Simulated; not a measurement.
# CH5 (doublet): correlated methods under varied settings at distance C1–H5 along a hydrogen transfer = 1.301 Å

Aim: run CH5 (doublet) at one geometry under a spread of methods and options, and see what each costs and gives.

Program: an electronic-structure code, Gaussian basis. Level of theory: the settings change from run to run. These are calculated values, not measurements.

7 further runs of the same task are left out: 1 for a mislabelled method, 5 that didn't finish, 1 set aside as unsound or not needed.

## Step 1: The system

The geometry derives from fragments relaxed apart (PBE0/def2-TZVP) and kept rigid, so it is no stationary point. A hydrogen atom is moved between rigid fragments.

6 atoms, charge 0, spin multiplicity 2.

Atoms are counted from 1 here; the program's logs count them from 0.

Bond lengths: C1–H2 1.090 Å, C1–H3 1.090 Å, C1–H4 1.090 Å, C1–H5 1.301 Å. Angles: H2–C1–H3 109.5°, H2–C1–H4 109.5°, H2–C1–H5 109.5°, H3–C1–H4 109.5°, H3–C1–H5 109.5°, H4–C1–H5 109.5°.

## Step 2: CASSCF(7,4)/6-31G*

Contents of in.yaml:

```yaml
crystal:
  periodic: [false, false, false]
  atoms:
    - {symbol: C, position_ang: [-0.150176, 0.000000, 0.000000]}
    - {symbol: H, position_ang: [-0.513381, 1.027301, 0.000000]}
    - {symbol: H, position_ang: [-0.513381, -0.513650, 0.889668]}
    - {symbol: H, position_ang: [-0.513381, -0.513650, -0.889669]}
    - {symbol: H, position_ang: [1.150824, 0.000000, 0.000000]}
    - {symbol: H, position_ang: [2.178824, 0.000000, 0.000000]}
basis:
  gaussian: {orbitals: "6-31G*"}
magnetization: {spin_polarized: false, initial_magnetization: 1}
hamiltonian: {pseudopotentials: {relativity: scalar}}
correlation: {active_space: {window: {electrons: 7, orbitals: 4}}}
```

On the command line:

```sh
> dft run in.yaml --threads 1 --pin off --events-out ev --progress --plain --max-ram 2393MiB
```

Standard output:

```text
Functional definition: HF
  name "HF"
  cite "Fock, Z. Phys. 61, 126 (1930) doi:10.1007/BF01340294"
  parent pbe
  exchange = exact_x
  correlation = 0
302 factors; integrals over basis functions are off by at most 9.2e-4 eV
mean field evaluation 1: about -1105.5883 eV, gradient 1.4e1 eV
mean field evaluation 2: about -1105.5870 eV, gradient 1.4e1 eV
mean field evaluation 4: about -1106.3383 eV, gradient 2.2e0 eV
mean field evaluation 8: about -1106.3955 eV, gradient 4.1e-2 eV
mean field -1106.39547901 eV, -40.6592839117 hartree, gradient 1.0e-6 eV, S^2 0.750000; 0 other end points of the search recorded, 0 dependent functions left out
reference -1106.39547901 eV, -40.6592839117 hartree; 6, 5 occupied and 19, 20 virtual orbitals, 302 factors
state -1106.39547901 eV, -40.6592839117 hartree
Total energy: -1106.39547901 eV, -40.6592839117 hartree
Relativity: scalar
```

Wall time 0.27 s (1 thread of Intel Xeon Platinum 8259CL at 2.50GHz, shared host).

From the report: 4 determinants; active occupations 2.00, 2.00, 2.00, 1.00. With so small a space the active step adds no correlation: the energy is the mean field's.

## Step 3: CASCI(1,8)/6-31G

in.yaml, as its differences from that of step 2:

```diff
@@ -10,5 +10,7 @@
 basis:
-  gaussian: {orbitals: "6-31G*"}
+  gaussian: {orbitals: 6-31G, fitting: {mean_field: def2-universal-jkfit}}
 magnetization: {spin_polarized: false, initial_magnetization: 1}
-hamiltonian: {pseudopotentials: {relativity: scalar}}
-correlation: {active_space: {window: {electrons: 7, orbitals: 4}}}
+correlation: {active_space: {window: {electrons: 1, orbitals: 8}, fixed_orbitals: true, states: [{multiplicity: 2, weights: [0.5, 0.5, 1]}], root: 2}}
+accuracy: high
+scf: {lower_state_search: off}
+output: {forces: true}
```

Same command.

Standard output (excerpt; [...] marks lines left out):

```text
Functional definition: HF
  name "HF"
  cite "Fock, Z. Phys. 61, 126 (1930) doi:10.1007/BF01340294"
  parent pbe
[...]
165 factors; integrals over basis functions are off by at most 7.3e-2 eV
[...]
mean field -1105.63688878 eV, -40.6314062350 hartree, gradient 8.7e-9 eV, S^2 0.750000; 0 other end points of the search recorded, 0 dependent functions left out
reference -1105.63688878 eV, -40.6314062350 hartree; 6, 5 occupied and 13, 14 virtual orbitals, 165 factors
state -1105.63688878 eV, -40.6314062350 hartree
state -1094.11113159 eV, -40.2078424709 hartree
state -1093.19789217 eV, -40.1742815410 hartree
[...]
Total energy: -1093.19789217 eV, -40.1742815410 hartree
Atom 0 at    -0.150176     0.000000     0.000000 Å, force   -13.544358    -0.000001     0.000000 eV/Å
Atom 1 at    -0.513381     1.027301     0.000000 Å, force     2.385688     1.101514    -0.000000 eV/Å
Atom 2 at    -0.513381    -0.513650     0.889668 Å, force     2.385681    -0.550760     0.953938 eV/Å
Atom 3 at    -0.513381    -0.513650    -0.889669 Å, force     2.385681    -0.550760    -0.953938 eV/Å
Atom 4 at     1.150824     0.000000     0.000000 Å, force    16.480370     0.000009    -0.000000 eV/Å
Atom 5 at     2.178824     0.000000     0.000000 Å, force   -10.093061    -0.000002     0.000000 eV/Å
Dipole moment:     0.172456    -0.000001    -0.000000 e Å
Checks for a lower state left out: starts, cluster_reference, orbital_swaps, neighbouring_geometries, increment
```

Run time: 0.12 s. Hardware: 1 thread of Intel Xeon Platinum 8259CL at 2.50GHz, shared host.

From the report: 6 determinants; active occupations (of the averaged states) 0.50, 0.25, 0.25, 0.00, 0.00, 0.00, 0.00, 0.00.

## Step 4: NEVPT4(SD)(3,3)/6-31G

Contents of in.yaml:

```yaml
crystal:
  periodic: [false, false, false]
  atoms:
    - {symbol: C, position_ang: [-0.150176, 0.000000, 0.000000]}
    - {symbol: H, position_ang: [-0.513381, 1.027301, 0.000000]}
    - {symbol: H, position_ang: [-0.513381, -0.513650, 0.889668]}
    - {symbol: H, position_ang: [-0.513381, -0.513650, -0.889669]}
    - {symbol: H, position_ang: [1.150824, 0.000000, 0.000000]}
    - {symbol: H, position_ang: [2.178824, 0.000000, 0.000000]}
basis:
  gaussian: {orbitals: 6-31G}
magnetization: {spin_polarized: false, initial_magnetization: 1}
hamiltonian: {pseudopotentials: {relativity: scalar}}
correlation: {method: fic_nevpt4_sd, electrons: outside_noble_gas, active_space: {window: {electrons: 3, orbitals: 3}, states: [{multiplicity: 2, weights: [1, 0.5]}]}}
scf: {lower_state_search: off}
```

Same command.

Standard output (excerpt; [...] marks lines left out):

```text
Functional definition: HF
  name "HF"
  cite "Fock, Z. Phys. 61, 126 (1930) doi:10.1007/BF01340294"
  parent pbe
[...]
442 factors; integrals over basis functions are off by at most 1.5e-7 eV
[...]
mean field -1106.02166058 eV, -40.6455463380 hartree, gradient 2.1e-6 eV, S^2 0.750000; 0 other end points of the search recorded, 0 dependent functions left out
reference -1106.02166058 eV, -40.6455463380 hartree; 6, 5 occupied and 13, 14 virtual orbitals, 442 factors
state -1106.68906207 eV, -40.6700728903 hartree
state -1099.60749006 eV, -40.4098299189 hartree
state -1106.68906207 eV, -40.6700728903 hartree; corrected -1109.65991271 eV, -40.7792496377 hartree
state -1099.60749006 eV, -40.4098299189 hartree; corrected -1102.73751491 eV, -40.5248562105 hartree
Total energy: -1107.35244678 eV, -40.6944518286 hartree
Relativity: scalar
Checks for a lower state left out: stability, starts, cluster_reference, orbital_swaps, neighbouring_geometries, increment
```

Run time: 0.39 s. Hardware: 1 thread of Intel Xeon Platinum 8259CL at 2.50GHz, shared host.

From the report: 9 determinants; active occupations (of the averaged states) 1.69, 1.21, 0.09.

## Step 5: BCCD(T) on ROHF/6-31G

in.yaml, as its differences from that of step 4:

```diff
@@ -12,4 +12,2 @@
 magnetization: {spin_polarized: false, initial_magnetization: 1}
-hamiltonian: {pseudopotentials: {relativity: scalar}}
-correlation: {method: fic_nevpt4_sd, electrons: outside_noble_gas, active_space: {window: {electrons: 3, orbitals: 3}, states: [{multiplicity: 2, weights: [1, 0.5]}]}}
-scf: {lower_state_search: off}
+correlation: {method: bccd_t, electrons: valence}
```

The command is unchanged.

Standard output (excerpt; [...] marks lines left out):

```text
Functional definition: HF
  name "HF"
  cite "Fock, Z. Phys. 61, 126 (1930) doi:10.1007/BF01340294"
  parent pbe
[...]
287 factors; integrals over basis functions are off by at most 5.4e-4 eV
[...]
mean field -1105.63706135 eV, -40.6314125769 hartree, gradient 2.0e-6 eV, S^2 0.750000; 1 other end points of the search recorded, 0 dependent functions left out
[...]
1 core orbitals not correlated: weight in the atoms' cores, before any rotation towards them, 1.000 or more for the frozen orbitals, at most 0.000 for the correlated occupied ones
reference -1105.63706135 eV, -40.6314125769 hartree; 5, 4 occupied and 13, 14 virtual orbitals, 287 factors
second order -2.92106701 eV of doubles, -0.10869522 eV of singles
cycle   1  -3.44881834 eV  change   -4.1e-1 eV  update   5.0e-2
[...]
cycle  10  -3.65479135 eV  change    2.0e-6 eV  update   2.9e-6
perturbative correction -0.05665696 eV, -0.0020821049 hartree
Total energy: -1109.34850965 eV, -40.7678057864 hartree
```

Wall time 0.63 s (1 thread of Intel Xeon Platinum 8259CL at 2.50GHz, shared host).

From the report: correlation -3.7114 eV; largest double amplitude 0.08.

## Step 6: CCSD(T) on ROHF/6-31G

in.yaml, as its differences from that of step 5:

```diff
@@ -12,2 +12,3 @@
 magnetization: {spin_polarized: false, initial_magnetization: 1}
-correlation: {method: bccd_t, electrons: valence}
+correlation: {method: ccsd_t, electrons: outside_noble_gas}
+accuracy: high
```

Same command.

Standard output (excerpt; [...] marks lines left out):

```text
Functional definition: HF
  name "HF"
  cite "Fock, Z. Phys. 61, 126 (1930) doi:10.1007/BF01340294"
  parent pbe
[...]
464 factors; integrals over basis functions are off by at most 4.1e-9 eV
[...]
mean field -1105.63712324 eV, -40.6314148514 hartree, gradient 3.0e-8 eV, S^2 0.750000; 1 other end points of the search recorded, 0 dependent functions left out
[...]
1 core orbitals not correlated: weight in the atoms' cores, before any rotation towards them, 1.000 or more for the frozen orbitals, at most 0.000 for the correlated occupied ones
reference -1105.63712324 eV, -40.6314148514 hartree; 5, 4 occupied and 13, 14 virtual orbitals, 464 factors
second order -2.92111365 eV of doubles, -0.10869432 eV of singles
cycle   1  -3.42884005 eV  change   -3.9e-1 eV  update   5.0e-2
[...]
cycle  19  -3.65427346 eV  change   2.7e-10 eV  update  4.1e-10
perturbative correction -0.05760764 eV, -0.0021170416 hartree
Total energy: -1109.34900434 eV, -40.7678239656 hartree
```

Wall time 0.63 s (1 thread of Intel Xeon Platinum 8259CL at 2.50GHz, shared host).

From the report: correlation -3.7119 eV; T1 0.023; largest double amplitude 0.08.

## Step 7: CISDT/6-31G

in.yaml, as its differences from that of step 6:

```diff
@@ -12,3 +12,3 @@
 magnetization: {spin_polarized: false, initial_magnetization: 1}
-correlation: {method: ccsd_t, electrons: outside_noble_gas}
-accuracy: high
+correlation: {active_space: {ras: {orbitals: [4, 1, 13], electrons: 9, max_holes: 3, max_particles: 3}, fixed_orbitals: true}}
+scf: {lower_state_search: off}
```

The command is unchanged.

Standard output:

```text
Functional definition: HF
  name "HF"
  cite "Fock, Z. Phys. 61, 126 (1930) doi:10.1007/BF01340294"
  parent pbe
  exchange = exact_x
  correlation = 0
these checks for a lower state are left out or cut short: stability, starts, cluster_reference, orbital_swaps, neighbouring_geometries, increment
287 factors; integrals over basis functions are off by at most 5.4e-4 eV
mean field evaluation 1: about -1104.9235 eV, gradient 1.4e1 eV
mean field evaluation 2: about -1104.9193 eV, gradient 1.4e1 eV
mean field evaluation 4: about -1105.5839 eV, gradient 2.0e0 eV
mean field evaluation 8: about -1105.6371 eV, gradient 3.5e-2 eV
mean field -1105.63706135 eV, -40.6314125769 hartree, gradient 2.0e-6 eV, S^2 0.750000; 0 other end points of the search recorded, 0 dependent functions left out
reference -1105.63706135 eV, -40.6314125769 hartree; 6, 5 occupied and 13, 14 virtual orbitals, 287 factors
state -1109.22829039 eV, -40.7633878099 hartree
Total energy: -1109.22829039 eV, -40.7633878099 hartree
Checks for a lower state left out: stability, starts, cluster_reference, orbital_swaps, neighbouring_geometries, increment
```

It took 1.5 s on 1 thread of Intel Xeon Platinum 8259CL at 2.50GHz, shared host.

From the report: 62,236 determinants.

## Step 8: CCSD(T) on UHF/def2-TZVP

in.yaml, as its differences from that of step 7:

```diff
@@ -10,5 +10,6 @@
 basis:
-  gaussian: {orbitals: 6-31G}
-magnetization: {spin_polarized: false, initial_magnetization: 1}
-correlation: {active_space: {ras: {orbitals: [4, 1, 13], electrons: 9, max_holes: 3, max_particles: 3}, fixed_orbitals: true}}
-scf: {lower_state_search: off}
+  gaussian: {orbitals: def2-TZVP}
+magnetization: {spin_polarized: true, initial_magnetization: 1}
+correlation: {method: ccsd_t, electrons: valence}
+accuracy: high
+output: {forces: true}
```

The command is unchanged.

Standard output (excerpt; [...] marks lines left out):

```text
Functional definition: HF
  name "HF"
  cite "Fock, Z. Phys. 61, 126 (1930) doi:10.1007/BF01340294"
  parent pbe
[...]
1117 factors; integrals over basis functions are off by at most 3.7e-9 eV
[...]
mean field -1106.83592478 eV, -40.6754699952 hartree, gradient 2.3e-8 eV, S^2 0.784800; 0 other end points of the search recorded, 0 dependent functions left out
1 core orbitals not correlated: weight in the atoms' cores, before any rotation towards them, 1.000 or more for the frozen orbitals, at most 0.000 for the correlated occupied ones
reference -1106.83592478 eV, -40.6754699952 hartree; 5, 4 occupied and 55, 56 virtual orbitals, 1117 factors
second order -5.25866600 eV of doubles, -0.00000000 eV of singles
cycle   1  -5.74603334 eV  change   -4.9e-1 eV  update   5.5e-2
[...]
cycle  21  -5.99369484 eV  change   2.8e-10 eV  update  4.6e-10
perturbative correction -0.17452298 eV, -0.0064136012 hartree
[...]
Total energy: -1113.00414259 eV, -40.9021478190 hartree
Atom 0 at    -0.150176     0.000000     0.000000 Å, force     0.407120     0.000016    -0.000000 eV/Å
Atom 1 at    -0.513381     1.027301     0.000000 Å, force     0.295054     0.157982    -0.000000 eV/Å
Atom 2 at    -0.513381    -0.513650     0.889668 Å, force     0.295049    -0.078999     0.136828 eV/Å
Atom 3 at    -0.513381    -0.513650    -0.889669 Å, force     0.295049    -0.078999    -0.136828 eV/Å
Atom 4 at     1.150824     0.000000     0.000000 Å, force    -1.527841    -0.000000    -0.000000 eV/Å
Atom 5 at     2.178824     0.000000     0.000000 Å, force     0.235570    -0.000000     0.000000 eV/Å
Dipole moment:    -0.138142    -0.000000     0.000000 e Å
```

Wall time 20 s (1 thread of Intel Xeon Platinum 8259CL at 2.50GHz, shared host); peak memory 0.53 GiB.

From the report: ⟨S²⟩ of the determinant 0.785 (pure doublet: 0.75); correlation -6.1682 eV; T1 0.015; largest double amplitude 0.05.

## Step 9: All runs side by side

Where basis and cores are those of an earlier FCI/6-31G run (-1109.3601 eV), and the state is the same kind, the miss against it is given.

```tsv
level	correlated	functions	energy (eV)	from FCI (meV)	time
CASSCF(7,4)/6-31G* (relativity set)		25	-1106.3955		0.27 s
CASCI(1,8)/6-31G (excited root 2 of an average)		19	-1093.1979		0.12 s
NEVPT4(SD)(3,3)/6-31G (mean of several states, relativity set)	outside noble gas	19	-1107.3524		0.39 s
BCCD(T) on ROHF/6-31G	valence	19	-1109.3485	11.6	0.63 s
CCSD(T) on ROHF/6-31G	outside noble gas	19	-1109.3490	11.1	0.63 s
CISDT/6-31G	outside noble gas	19	-1109.2283	131.8	1.5 s
CCSD(T) on UHF/def2-TZVP	valence	61	-1113.0041		20 s
```

## Step 10: Summary of results

| quantity | value |
| --- | --- |
| runs | 7 |
| quickest | CASCI(1,8)/6-31G (excited root 2 of an average), 0.12 s |
| slowest | CCSD(T) on UHF/def2-TZVP, 20 s |

**Reading.** Total energies in different bases, with other cores or another treatment of relativity can't be set against each other. CCSD(T) on UHF/def2-TZVP took 163 times as long as CASCI(1,8)/6-31G (excited root 2 of an average); the jobs differ in more than the method. Among the correlated runs with a miss given, it spans +11 to +132 meV.
